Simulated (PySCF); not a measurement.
**From one method to the next for NaCl**

Starting from one script, swap the method and compare what comes out for NaCl.

The runs use PySCF 2.14.0; each script names its method and basis.

1 further run of the same task is left out (it didn't finish).

## Step 1: The starting structure

NaCl: 2 atoms, charge 0, spin multiplicity 1.

Bond lengths: Na1–Cl2 2.367 Å.

## Step 2: The run that the others are compared with

input.py reads:

```python
from pyscf import gto, scf, mp

mol = gto.M(
    atom='Na 0 0 0; Cl 0 0 2.367',
    basis='crenbl',
    ecp={'Na': 'crenbl', 'Cl': 'crenbl'},
    charge=0,
    spin=0,
    verbose=4,
)
mf = scf.RHF(mol)
mf.kernel()
mp.MP2(mf).kernel()
mf.dip_moment()
print('orbital energies (hartree):', mf.mo_energy[..., max(0, mol.nelec[1]-3):mol.nelec[0]+3].round(4))
```

On the command line:

```sh
$ OMP_NUM_THREADS=1 python input.py
```

The log of the run, shortened:

```text
[lines on the frontier levels of each cycle are left out]
PySCF version 2.14.0

[INPUT] verbose = 4
[INPUT] num. atoms = 2
[INPUT] num. electrons = 16
[INPUT] charge = 0
[INPUT] spin (= nelec alpha-beta = 2S) = 0
[INPUT] symmetry False subgroup None
[INPUT] Mole.unit = angstrom
[INPUT] Symbol           X                Y                Z      unit          X                Y                Z       unit  Magmom
[INPUT]  1 Na     0.000000000000   0.000000000000   0.000000000000 AA    0.000000000000   0.000000000000   0.000000000000 Bohr   0.0
[INPUT]  2 Cl     0.000000000000   0.000000000000   2.367000000000 AA    0.000000000000   0.000000000000   4.472981736846 Bohr   0.0

nuclear repulsion = 14.0845645492015
number of shells = 18
number of NR pGTOs = 34
number of NR cGTOs = 34
basis = crenbl
ecp = {'Na': 'crenbl', 'Cl': 'crenbl'}

******** <class 'pyscf.scf.hf.RHF'> ********
method = RHF
initial guess = minao
damping factor = 0
level_shift factor = 0
DIIS = <class 'pyscf.scf.diis.CDIIS'>
diis_start_cycle = 1
diis_space = 8
diis_damp = 0
SCF conv_tol = 1e-09
SCF conv_tol_grad = None
SCF max_cycles = 50
direct_scf = True
direct_scf_tol = 1e-13
Set gradient conv threshold to 3.16228e-05
Initial guess from minao.
init E= -43.4456872665078
cycle= 1 E= -62.2266377760575  delta_E= -18.8  |g|= 0.655  |ddm|= 1.84
cycle= 2 E= -62.2495633454185  delta_E= -0.0229  |g|= 0.0615  |ddm|= 0.377
cycle= 3 E= -62.250246365928  delta_E= -0.000683  |g|= 0.0125  |ddm|= 0.0801
cycle= 4 E= -62.2503100261479  delta_E= -6.37e-05  |g|= 0.00281  |ddm|= 0.0195
cycle= 5 E= -62.2503169840199  delta_E= -6.96e-06  |g|= 0.000621  |ddm|= 0.00838
cycle= 6 E= -62.2503174384034  delta_E= -4.54e-07  |g|= 0.000192  |ddm|= 0.00175
cycle= 7 E= -62.2503174763924  delta_E= -3.8e-08  |g|= 3.53e-05  |ddm|= 0.00054
cycle= 8 E= -62.2503174781434  delta_E= -1.75e-09  |g|= 2.56e-06  |ddm|= 0.000155
cycle= 9 E= -62.2503174781531  delta_E= -9.69e-12  |g|= 2.62e-07  |ddm|= 1.59e-05
Extra cycle  E= -62.2503174781531  delta_E= -7.11e-14  |g|= 7.99e-08  |ddm|= 9.2e-07
converged SCF energy = -62.2503174781531

******** <class 'pyscf.mp.mp2.RMP2'> ********
nocc = 8, nmo = 34
E(RMP2) = -62.4130018888257  E_corr = -0.162684410672568
E(SCS-RMP2) = -62.4106923190588  E_corr = -0.160374840905664
E_corr(same-spin) = -0.0402074445016347
E_corr(oppo-spin) = -0.122476966170933
Dipole moment(X, Y, Z, Debye): -0.00000,  0.00000, -10.29172
orbital energies (hartree): [-0.3414 -0.3292 -0.3292  0.0061  0.151   0.792 ]
```

It took 0.83 s on 1 thread of Arm Neoverse V1, shared host; peak memory 0.12 GiB.

It gives: E(SCF) = -62.250317 Eh, 9 cycles, E(MP2) − E(SCF) = -0.16268 Eh, μ = 10.29 D (of the SCF density).

The bond length is a typed value, not an optimised one.

## Step 3: Lda,vwn (RKS)

Run 1 changes functional: none (Hartree–Fock) → lda,vwn; SCF type: RHF → RKS; step after the SCF: mp2 → analyze.

Edit input.py of step 2 so:

```diff
@@ -1,2 +1,2 @@
-from pyscf import gto, scf, mp
+from pyscf import gto, dft
 
@@ -10,5 +10,5 @@
 )
-mf = scf.RHF(mol)
+mf = dft.RKS(mol, xc='lda,vwn')
 mf.kernel()
-mp.MP2(mf).kernel()
+mf.mulliken_pop()
 mf.dip_moment()
```

On the command line:

```sh
$ OMP_NUM_THREADS=1 python input.py
```

The log of the run:

```text
[... 20 set-up lines left out, the same as in an earlier log ...]
******** <class 'pyscf.dft.rks.RKS'> ********
method = RKS
[... 12 set-up lines left out, the same as in an earlier log ...]
XC library pyscf.dft.libxc version 7.0.0
    S. Lehtola, C. Steigemann, M. J.T. Oliveira, and M. A.L. Marques.,  SoftwareX 7, 1–5 (2018)
XC functionals = lda,vwn
    P. A. M. Dirac.,  Math. Proc. Cambridge Philos. Soc. 26, 376 (1930)
    F. Bloch.,  Z. Phys. 57, 545 (1929)
    S. H. Vosko, L. Wilk, and M. Nusair.,  Can. J. Phys. 58, 1200 (1980)
radial grids:
    Treutler-Ahlrichs [JCP 102, 346 (1995); DOI:10.1063/1.469408] (M4) radial grids
[... 1 set-up line left out, the same as in an earlier log ...]
becke partition: Becke, JCP 88, 2547 (1988); DOI:10.1063/1.454033
pruning grids: <function nwchem_prune>
grids dens level: 3
symmetrized grids: False
atomic radii adjust function: <function treutler_atomic_radii_adjust>
small_rho_cutoff = 0
[... 2 set-up lines left out, the same as in an earlier log ...]
tot grids = 36984
init E= -43.994652731587
  HOMO = -0.366813550757678  LUMO = -0.101385397920251  gap/eV = 7.22267
cycle= 1 E= -62.4848478193304  delta_E= -18.5  |g|= 0.407  |ddm|= 1.76
  HOMO = -0.0578297073333099  LUMO = -0.0372057290868333  gap/eV = 0.56121
cycle= 2 E= -62.2988822203467  delta_E= 0.186  |g|= 0.747  |ddm|= 1.75
  HOMO = -0.185389475955065  LUMO = -0.0611996745414354  gap/eV = 3.37938
cycle= 3 E= -62.5398563240921  delta_E= -0.241  |g|= 0.0534  |ddm|= 1.38
  HOMO = -0.15905350376309  LUMO = -0.0673198949647054  gap/eV = 2.49620
cycle= 4 E= -62.5420964804801  delta_E= -0.00224  |g|= 0.0131  |ddm|= 0.21
  HOMO = -0.161682186963177  LUMO = -0.0694922971301475  gap/eV = 2.50861
cycle= 5 E= -62.5421639225143  delta_E= -6.74e-05  |g|= 0.00356  |ddm|= 0.0228
  HOMO = -0.162397863560381  LUMO = -0.069960391739456  gap/eV = 2.51535
cycle= 6 E= -62.5421672211771  delta_E= -3.3e-06  |g|= 0.000772  |ddm|= 0.00407
  HOMO = -0.162643586890465  LUMO = -0.0701878683047834  gap/eV = 2.51585
cycle= 7 E= -62.542167381489  delta_E= -1.6e-07  |g|= 6.25e-05  |ddm|= 0.001
  HOMO = -0.162659665614475  LUMO = -0.0701867838343646  gap/eV = 2.51632
cycle= 8 E= -62.5421673832673  delta_E= -1.78e-09  |g|= 2.18e-06  |ddm|= 0.000146
  HOMO = -0.162658988977098  LUMO = -0.0701860732512554  gap/eV = 2.51632
cycle= 9 E= -62.5421673832689  delta_E= -1.61e-12  |g|= 4.35e-08  |ddm|= 3.74e-06
  HOMO = -0.162658997376093  LUMO = -0.0701860799700049  gap/eV = 2.51632
Extra cycle  E= -62.5421673832689  delta_E=    0  |g|= 2.54e-08  |ddm|= 7.89e-08
converged SCF energy = -62.5421673832689
 ** Mulliken pop  **
pop of  0 Na 2s          -0.07647
pop of  0 Na 3s           1.14320
pop of  0 Na 4s           0.93084
pop of  0 Na 5s           0.00775
pop of  0 Na 6s           0.23368
pop of  0 Na 7s          -0.00433
pop of  0 Na 2px          0.05536
pop of  0 Na 2py          0.05536
pop of  0 Na 2pz          0.05567
pop of  0 Na 3px          0.49354
pop of  0 Na 3py          0.49354
pop of  0 Na 3pz          0.49578
pop of  0 Na 4px          0.94975
pop of  0 Na 4py          0.94975
pop of  0 Na 4pz          0.95292
pop of  0 Na 5px          0.50227
pop of  0 Na 5py          0.50227
pop of  0 Na 5pz          0.49765
pop of  1 Cl 3s          -0.00004
pop of  1 Cl 4s          -0.22852
pop of  1 Cl 5s           1.20780
pop of  1 Cl 6s           1.02277
pop of  1 Cl 3px         -0.00069
pop of  1 Cl 3py         -0.00069
pop of  1 Cl 3pz         -0.00060
pop of  1 Cl 4px         -0.00796
pop of  1 Cl 4py         -0.00796
pop of  1 Cl 4pz         -0.00736
pop of  1 Cl 5px          0.84836
pop of  1 Cl 5py          0.84836
pop of  1 Cl 5pz          0.76190
pop of  1 Cl 6px          1.15936
pop of  1 Cl 6py          1.15936
pop of  1 Cl 6pz          1.00734
 ** Mulliken atomic charges  **
charge of    0Na =      0.76144
charge of    1Cl =     -0.76144
Dipole moment(X, Y, Z, Debye): -0.00000,  0.00000, -9.03129
orbital energies (hartree): [-0.1913 -0.1627 -0.1627 -0.0702  0.0789  0.5514]
```

Run time: 1 s. Hardware: 1 thread of Arm Neoverse V1, shared host; peak memory 0.13 GiB.

Outcome: E(SCF) = -62.542167 Eh, 9 cycles, μ = 9.03 D.

## Step 4: CCSD(T)

Run 2 changes step after the SCF: mp2 → ccsd(t).

Edit input.py of step 2 so:

```diff
@@ -1,2 +1,2 @@
-from pyscf import gto, scf, mp
+from pyscf import gto, scf, cc
 
@@ -12,3 +12,5 @@
 mf.kernel()
-mp.MP2(mf).kernel()
+mycc = cc.CCSD(mf)
+mycc.kernel()
+mycc.ccsd_t()
 mf.dip_moment()
```

On the command line:

```sh
$ OMP_NUM_THREADS=1 python input.py
```

The log of the run, shortened:

```text
[lines on the frontier levels of each cycle are left out]
[... 36 set-up lines left out, the same as in an earlier log ...]
init E= -43.4456872665078
cycle= 1 E= -62.2266377760575  delta_E= -18.8  |g|= 0.655  |ddm|= 1.84
cycle= 2 E= -62.2495633454185  delta_E= -0.0229  |g|= 0.0615  |ddm|= 0.377
cycle= 3 E= -62.250246365928  delta_E= -0.000683  |g|= 0.0125  |ddm|= 0.0801
cycle= 4 E= -62.2503100261479  delta_E= -6.37e-05  |g|= 0.00281  |ddm|= 0.0195
cycle= 5 E= -62.2503169840199  delta_E= -6.96e-06  |g|= 0.000621  |ddm|= 0.00838
cycle= 6 E= -62.2503174384034  delta_E= -4.54e-07  |g|= 0.000192  |ddm|= 0.00175
cycle= 7 E= -62.2503174763924  delta_E= -3.8e-08  |g|= 3.53e-05  |ddm|= 0.00054
cycle= 8 E= -62.2503174781434  delta_E= -1.75e-09  |g|= 2.56e-06  |ddm|= 0.000155
cycle= 9 E= -62.2503174781531  delta_E= -9.69e-12  |g|= 2.62e-07  |ddm|= 1.59e-05
Extra cycle  E= -62.2503174781531  delta_E= -7.11e-14  |g|= 7.99e-08  |ddm|= 9.2e-07
converged SCF energy = -62.2503174781531

******** <class 'pyscf.cc.ccsd.CCSD'> ********
CC2 = 0
CCSD nocc = 8, nmo = 34
max_cycle = 50
direct = 0
conv_tol = 1e-07
conv_tol_normt = 1e-05
diis_space = 6
diis_start_cycle = 0
diis_start_energy_diff = 1e+09
Init t2, MP2 energy = -62.4130018888422  E_corr(MP2) -0.162684410689051
Init E_corr(CCSD) = -0.162684410689055
cycle = 1  E_corr(CCSD) = -0.167434007180705  dE = -0.00474959649  norm(t1,t2) = 0.0246649
cycle = 2  E_corr(CCSD) = -0.170224358763829  dE = -0.00279035158  norm(t1,t2) = 0.00845302
cycle = 3  E_corr(CCSD) = -0.171086576101945  dE = -0.000862217338  norm(t1,t2) = 0.00436
cycle = 4  E_corr(CCSD) = -0.171243968964804  dE = -0.000157392863  norm(t1,t2) = 0.00159709
cycle = 5  E_corr(CCSD) = -0.171142010198456  dE = 0.000101958766  norm(t1,t2) = 0.000622061
cycle = 6  E_corr(CCSD) = -0.171132772540828  dE = 9.23765763e-06  norm(t1,t2) = 0.000100791
cycle = 7  E_corr(CCSD) = -0.171136077956308  dE = -3.30541548e-06  norm(t1,t2) = 2.821e-05
cycle = 8  E_corr(CCSD) = -0.171136635486351  dE = -5.57530043e-07  norm(t1,t2) = 5.67489e-06
cycle = 9  E_corr(CCSD) = -0.17113656730792  dE = 6.81784313e-08  norm(t1,t2) = 1.64632e-06
CCSD converged
E(CCSD) = -62.42145404546105  E_corr = -0.1711365673079202
CCSD(T) correction = -0.00144751256997361
Dipole moment(X, Y, Z, Debye): -0.00000,  0.00000, -10.29172
orbital energies (hartree): [-0.3414 -0.3292 -0.3292  0.0061  0.151   0.792 ]
```

It took 1.2 s on 1 thread of Arm Neoverse V1, shared host.

Outcome: E(SCF) = -62.250317 Eh (no change), 9 cycles, E(CCSD) − E(SCF) = -0.17114 Eh, (T) = -0.00145 Eh, μ = 10.29 D (of the SCF density).

(Continued in part 2 of 2.)
